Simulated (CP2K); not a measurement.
# C2H6O (dimethyl ether) at BLYP-D3(BJ)/DZVP-MOLOPT-SR-GTH (core potential)

Aim: the energy change on altering one bond length of C2H6O (dimethyl ether) at BLYP-D3(BJ)/DZVP-MOLOPT-SR-GTH (core potential), from 2 runs. 

The calculation is run with CP2K 2026.2.

1 further run of the same task is left out (set aside as unsound or not needed).

**Measured values to compare with.**

NIST CCCBDB quotes, for the gas: dipole moment 1.3 D.

How close the calculation comes is told below.

### Step 1. The structure to begin with

The species is C2H6O (9 atoms), meant as a singlet with charge 0. As SMILES, `COC`. The coordinates come from a PBE0-D4/def2-TZVP relaxation.

Bond lengths: C1–O2 1.399 Å, O2–C3 1.399 Å, C1–H4 1.100 Å, C1–H5 1.090 Å, C1–H6 1.100 Å, C3–H7 1.100 Å, C3–H8 1.090 Å, C3–H9 1.100 Å. Some angles: C1–O2–C3 112.1°, O2–C1–H4 111.6°, O2–C1–H5 107.7°, O2–C1–H6 111.6°, O2–C3–H7 111.6°, O2–C3–H8 107.7°, O2–C3–H9 111.6°, H4–C1–H5 108.9°, H4–C1–H6 108.2°, H5–C1–H6 108.9°.

### Step 2. The energy at BLYP-D3(BJ)/DZVP-MOLOPT-SR-GTH (core potential)

Contents of molecule.xyz:

```xyz
9

C     -0.413190     0.872670    -0.645330
O      0.563380    -0.127830    -0.595980
C      0.479050    -0.887610     0.575660
H     -1.427650     0.449000    -0.618190
H     -0.283130     1.417120    -1.580990
H     -0.312930     1.577090     0.193180
H     -0.493490    -1.394000     0.659910
H      1.266920    -1.640470     0.540090
H      0.621040    -0.265980     1.471640
```

Contents of gas.inp:

```
&FORCE_EVAL
  METHOD QUICKSTEP
  &DFT
    BASIS_SET_FILE_NAME BASIS_MOLOPT
    POTENTIAL_FILE_NAME GTH_POTENTIALS
    CHARGE 0
    MULTIPLICITY 1
    &QS
      METHOD GPW
      EPS_DEFAULT 1.0E-10
    &END QS
    ! real-space grids
    &MGRID
      CUTOFF 400
      REL_CUTOFF 50
      NGRIDS 4
    &END MGRID
    &POISSON
      PERIODIC NONE
      POISSON_SOLVER MULTIPOLE
    &END POISSON
    ! self-consistent field
    &SCF
      SCF_GUESS ATOMIC
      EPS_SCF 1.0E-06
      MAX_SCF 80
      ADDED_MOS 5
      &DIAGONALIZATION
        ALGORITHM STANDARD
      &END DIAGONALIZATION
      &MIXING
        METHOD DIRECT_P_MIXING
        ALPHA 0.4
      &END MIXING
    &END SCF
    ! functional
    &XC
      &XC_FUNCTIONAL BLYP
      &END XC_FUNCTIONAL
      &VDW_POTENTIAL
        POTENTIAL_TYPE PAIR_POTENTIAL
        &PAIR_POTENTIAL
          TYPE DFTD3(BJ)
          PARAMETER_FILE_NAME dftd3.dat
          REFERENCE_FUNCTIONAL BLYP
          R_CUTOFF 15
        &END PAIR_POTENTIAL
      &END VDW_POTENTIAL
    &END XC
    &PRINT
      &MOMENTS
        PERIODIC F
        REFERENCE COM
        MAX_MOMENT 1
      &END MOMENTS
      &MO ON
        ENERGIES T
        OCCUPATION_NUMBERS T
        NDIGITS 6
        &EACH
          QS_SCF 0
        &END EACH
        ADD_LAST NUMERIC
      &END MO
      &HIRSHFELD OFF
      &END HIRSHFELD
    &END PRINT
  &END DFT
  &SUBSYS
    &CELL
      ABC [angstrom] 9.7 10.2 10.1
      PERIODIC NONE
    &END CELL
    &TOPOLOGY
      COORD_FILE_NAME molecule.xyz
      COORD_FILE_FORMAT XYZ
      &CENTER_COORDINATES
      &END CENTER_COORDINATES
    &END TOPOLOGY
    &KIND C
      BASIS_SET DZVP-MOLOPT-SR-GTH-q4
      POTENTIAL GTH-BLYP-q4
    &END KIND
    &KIND O
      BASIS_SET DZVP-MOLOPT-SR-GTH-q6
      POTENTIAL GTH-BLYP-q6
    &END KIND
    &KIND H
      BASIS_SET DZVP-MOLOPT-SR-GTH-q1
      POTENTIAL GTH-BLYP-q1
    &END KIND
  &END SUBSYS
&END FORCE_EVAL

&GLOBAL
  PROJECT_NAME gas
  RUN_TYPE ENERGY
  PRINT_LEVEL MEDIUM
&END GLOBAL
```

Run with:

```sh
$ OMP_NUM_THREADS=1 cp2k.psmp gas.inp > gas.out
```

Log:

```text
CP2K| version string:                                       CP2K version 2026.2
 CP2K| Input file name                                                   gas.inp

 GLOBAL| Basis set file name                                        BASIS_MOLOPT
 GLOBAL| Potential file name                                      GTH_POTENTIALS
 GLOBAL| Coordinate file name                                       molecule.xyz
 GLOBAL| Method name                                                        CP2K
 GLOBAL| Project name                                                        gas
 GLOBAL| Run type                                                         ENERGY
 GLOBAL| FFT library                                                       FFTW3
 GLOBAL| Diagonalization library                                       ScaLAPACK
 GLOBAL| Global print level                                               MEDIUM
 GLOBAL| Total number of message passing processes                             1
 GLOBAL| Number of threads for this process                                    1
 GLOBAL| CPU model name                                                  UNKNOWN

 CELL| Volume [angstrom^3]:                                           999.294000
 CELL| Vector a [angstrom]:       9.700     0.000     0.000   |a| =     9.700000
 CELL| Vector b [angstrom]:       0.000    10.200     0.000   |b| =    10.200000
 CELL| Vector c [angstrom]:       0.000     0.000    10.100   |c| =    10.100000
 CELL| Angle (b,c), alpha [degree]:                                    90.000000
 CELL| Angle (a,c), beta  [degree]:                                    90.000000
 CELL| Angle (a,b), gamma [degree]:                                    90.000000
 CELL| Numerically orthorhombic:                                             YES
 CELL| Periodicity                                                          NONE

 GENERATE|  Preliminary Number of Bonds generated:                             0
 GENERATE|  Achieved consistency in connectivity generation.

 PW_GRID| Information for grid number                                          1
 PW_GRID| Cutoff [a.u.]                                                     30.6
 PW_GRID| spherical cutoff:                                                   NO
 PW_GRID|   Bounds   1              0      49                Points:          50
 PW_GRID|   Bounds   2              0      49                Points:          50
 PW_GRID|   Bounds   3              0      49                Points:          50
 PW_GRID| Volume element (a.u.^3)  0.5395E-01     Volume (a.u.^3)      6743.5703
 PW_GRID| Grid span                                                    HALFSPACE

 DFT| Spin restricted Kohn-Sham (RKS) calculation                            RKS
 DFT| Multiplicity                                                             1
 DFT| Number of spin states                                                    1
 DFT| Charge                                                                   0
 DFT| Self-interaction correction (SIC)                                       NO
 DFT| Cutoffs: density                                              1.000000E-10
 DFT|          gradient                                             1.000000E-10
 DFT|          tau                                                  1.000000E-10
 DFT|          cutoff_smoothing_range                               0.000000E+00
 DFT| XC density smoothing                                                  NONE
 DFT| XC derivatives                                                          PW

 FUNCTIONAL| BECKE88:
 FUNCTIONAL| LYP:

 vdW POTENTIAL|                                                   Pair Potential
 vdW POTENTIAL|          DFT-D3 (Version 3.1)
 vdW POTENTIAL|          Potential Form: S. Grimme et al, JCP 132: 154104 (2010)
 vdW POTENTIAL|          BJ Damping: S. Grimme et al, JCC 32: 1456 (2011)
 vdW POTENTIAL|          Cutoff Radius [Bohr]:                             28.35
 vdW POTENTIAL|          s6 Scaling Factor:                               1.0000
 vdW POTENTIAL|          a1 Damping Factor:                               0.4298
 vdW POTENTIAL|          s8 Scaling Factor:                               2.6996
 vdW POTENTIAL|          a2 Damping Factor:                               4.2359
 vdW POTENTIAL|          Cutoff for CN calculation:                   0.1000E-05

 QS| Method:                                                                 GPW
 QS| Density plane wave grid type                        NON-SPHERICAL FULLSPACE
 QS| Number of grid levels:                                                    4
 QS| Density cutoff [a.u.]:                                                200.0
 QS| Multi grid cutoff [a.u.]: 1) grid level                               200.0
 QS|                           2) grid level                                66.7
 QS|                           3) grid level                                22.2
 QS|                           4) grid level                                 7.4
 QS| Grid level progression factor:                                          3.0
 QS| Relative density cutoff [a.u.]:                                        25.0
 QS| Interaction thresholds: eps_pgf_orb:                                1.0E-05
 QS|                         eps_filter_matrix:                          0.0E+00
 QS|                         eps_core_charge:                            1.0E-12
 QS|                         eps_rho_gspace:                             1.0E-10
 QS|                         eps_rho_rspace:                             1.0E-10
 QS|                         eps_gvg_rspace:                             1.0E-05
[... 140 lines left out ...]
  Step     Update method      Time    Convergence         Total energy    Change
  ------------------------------------------------------------------------------
  Decoupling Energy:                                               0.0000016530
     1 P_Mix/Diag. 0.40E+00    0.9     0.90760160       -30.0574209638 -3.01E+01
  Decoupling Energy:                                               0.0000784167
     2 P_Mix/Diag. 0.40E+00    0.9     0.58116391       -30.3914134230 -3.34E-01
  Decoupling Energy:                                               0.0000791803
     3 P_Mix/Diag. 0.40E+00    1.0     0.35944571       -30.5931019864 -2.02E-01
  Decoupling Energy:                                               0.0000929263
     4 P_Mix/Diag. 0.40E+00    1.0     0.21700781       -30.7142057216 -1.21E-01
  Decoupling Energy:                                               0.0000952233
     5 P_Mix/Diag. 0.40E+00    1.0     0.13158050       -30.7869231892 -7.27E-02
  Decoupling Energy:                                               0.0000970876
     6 P_Mix/Diag. 0.40E+00    1.0     0.07959478       -30.8305827442 -4.37E-02
  Decoupling Energy:                                               0.0000977152
     7 DIIS/Diag.  0.96E-03    1.0     0.04873600       -30.8567912444 -2.62E-02
  Decoupling Energy:                                               0.0000982230
     8 DIIS/Diag.  0.12E-03    1.0     0.00012208       -30.8961255483 -3.93E-02
  Decoupling Energy:                                               0.0000981001
     9 DIIS/Diag.  0.43E-04    1.0     0.00003417       -30.8961255650 -1.66E-08
  Decoupling Energy:                                               0.0000981986
    10 DIIS/Diag.  0.87E-05    1.0     0.00001011       -30.8961255679 -2.96E-09
  Decoupling Energy:                                               0.0000981664
    11 DIIS/Diag.  0.76E-05    1.0     0.00000689       -30.8961255681 -1.26E-10
  Decoupling Energy:                                               0.0000981727
    12 DIIS/Diag.  0.31E-05    0.9     0.00000207       -30.8961255681 -3.66E-11
  Decoupling Energy:                                               0.0000981721
    13 DIIS/Diag.  0.43E-06    1.0     0.00000031       -30.8961255681 -5.34E-12

  *** SCF run converged in    13 steps ***

  Electronic density on regular grids:        -19.9999999996        0.0000000004
  Core density on regular grids:               19.9999999988       -0.0000000012
  Total charge density on r-space grids:       -0.0000000008
  Total charge density g-space grids:          -0.0000000008

  Overlap energy of the core charge distribution:               0.00000154751016
  Self energy of the core charge distribution:                -76.88449016523964
  Core Hamiltonian energy:                                     23.52333649481719
  Hartree energy:                                              31.60368811654076
  Exchange-correlation energy:                                 -9.13022082503231
  Dispersion energy:                                           -0.00844073669608

  Total energy:                                               -30.89612556809991

 MO| EIGENVALUES AND OCCUPATION NUMBERS
 MO|
 MO|  Index      Eigenvalue [a.u.]        Eigenvalue [eV]             Occupation
 MO|      1              -0.943635             -25.677621               2.000000
 MO|      2              -0.646891             -17.602808               2.000000
 MO|      3              -0.565076             -15.376510               2.000000
[... 11 lines of this table left out ...]
 MO|     15               0.194974               5.305506               0.000000
 MO| Sum:                                                              20.000000
 MO| E(Fermi):           -0.207869 a.u.         -5.656414 eV
 MO| Band gap:            0.290486 a.u.          7.904514 eV

 !-----------------------------------------------------------------------------!
                     Mulliken Population Analysis

 #  Atom  Element  Kind  Atomic population                           Net charge
       1     C        1          4.130860                             -0.130860
       2     O        2          6.147408                             -0.147408
       3     C        1          4.130457                             -0.130457
[... 5 lines of this table left out ...]
       9     H        3          0.933888                              0.066112
 # Total charge                             20.000000                 -0.000000

 !-----------------------------------------------------------------------------!

 ELECTRIC/MAGNETIC MOMENTS
  Reference Point [Bohr]              9.69321449      9.61213641      9.24849550
  Charges
    Electronic=    -20.00000000    Core=    20.00000000    Total=    -0.00000000
  Dipoles are based on the traditional operator.
  Dipole moment [Debye]
    X= -0.8318577E+00 Y=  0.1878478E+00 Z=  0.8778378E+00  Total=      1.2238763

 ENERGY| Total FORCE_EVAL ( QS ) energy [hartree]            -30.896125568099912

 MEMORY| Estimated peak process memory [MiB]                                 821

 -------------------------------------------------------------------------------
 ----                             MULTIGRID INFO                            ----
 -------------------------------------------------------------------------------
 count for grid        1:          10514          cutoff [a.u.]          200.00
 count for grid        2:           4479          cutoff [a.u.]           66.67
 count for grid        3:           2481          cutoff [a.u.]           22.22
 count for grid        4:            684          cutoff [a.u.]            7.41
 total gridlevel count  :          18158

 -------------------------------------------------------------------------------
 -                                                                             -
 -                                T I M I N G                                  -
 -                                                                             -
 -------------------------------------------------------------------------------
 SUBROUTINE                       CALLS  ASD         SELF TIME        TOTAL TIME
                                MAXIMUM       AVERAGE  MAXIMUM  AVERAGE  MAXIMUM
 CP2K                                 1  1.0    0.110    0.110   13.627   13.627
 qs_energies                          1  2.0    0.000    0.000   13.043   13.043
 scf_env_do_scf                       1  3.0    0.000    0.000   12.657   12.657
 scf_env_do_scf_inner_loop           13  4.0    0.001    0.001   12.657   12.657
 qs_ks_update_qs_env                 13  5.0    0.000    0.000   10.450   10.450
 rebuild_ks_matrix                   13  6.0    0.000    0.000   10.449   10.449
 qs_ks_build_kohn_sham_matrix        13  7.0    0.002    0.002   10.449   10.449
 fft_wrap_pw1pw2                    227 10.3    0.004    0.004    8.571    8.571
 fft_wrap_pw1pw2_200                146 11.7    0.068    0.068    8.245    8.245
 qs_vxc_create                       13  8.0    0.000    0.000    7.401    7.401
 xc_vxc_pw_create                    13  9.0    0.118    0.118    7.401    7.401
 fft3d_s                            228 12.2    5.009    5.009    5.018    5.018
 xc_pw_derive                        78 11.0    0.001    0.001    4.911    4.911
 xc_pw_divergence                    13 10.0    0.000    0.000    3.677    3.677
 xc_rho_set_and_dset_create          13 10.0    0.459    0.459    3.562    3.562
 -------------------------------------------------------------------------------

 -------------------------------------------------------------------------------
```

It took 14 s on 1 thread of Arm Neoverse V1, shared host; peak memory 0.8 GiB.

[end of part 1 of 2]
